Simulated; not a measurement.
According to r²SCAN (plane waves, PAW), ZnTe in the zinc blende structure (F-43m) relaxes to a = 6.114 Å. Te has 4 nearest neighbours from 2.65 Å (tetrahedral); Zn has 4 nearest neighbours from 2.65 Å (tetrahedral). Against the elements it lies at -0.57 eV/atom, with no fitted shifts.

It is gapped at this level: 1.79 eV (direct). The valence maximum lies at Γ and the conduction minimum at Γ. HSE06 on the same cell gives 2.24 eV. Gap from r²SCAN with spin–orbit coupling: 1.52 eV. Electrons at the band edge weigh 0.11 mₑ (isotropic).

An equation-of-state fit gives a bulk modulus of 49.7 GPa. The relaxed-ion elastic constants in GPa are C11 = 71.7, C12 = 38.9, C44 = 33.7. The elastic constants imply a Debye temperature near 230 K. Without the LO–TO term the highest mode at Γ lies at 21.8 meV. Bader charges are Te -0.60, Zn +0.60 e.

Measured, for comparison: gap (eV) 2.43 [direct; static lattice; as given in Anna Miglio, Véronique Brousseau-Couture, Emile Godbout et al., npj Computational Materials (2020), arXiv:2011.12765] against 1.79 (1.52 with spin–orbit coupling); HSE06 2.24; a (Å) 6.104 [room temperature; as given in Martin Albrecht, Beate Paulus, Hermann Stoll, Physical review. B, Condensed matter (1997), arXiv:cond-mat/9706128] against 6.114; B₀ (GPa) 51.0 [room temperature; as given in Determination of phase transition pressures of ZnTe under quasihydrostatic conditions, doi 10.1007/BF00998350 (1994)] against 49.7. The calculation is for a static lattice.

The r²SCAN relaxation kept the symmetry of its start. The references are the lowest solids computed at this level, not always the standard phases. Spin–orbit coupling is left out wherever it is not named.

Potentials: the later of the program's two PAW sets.
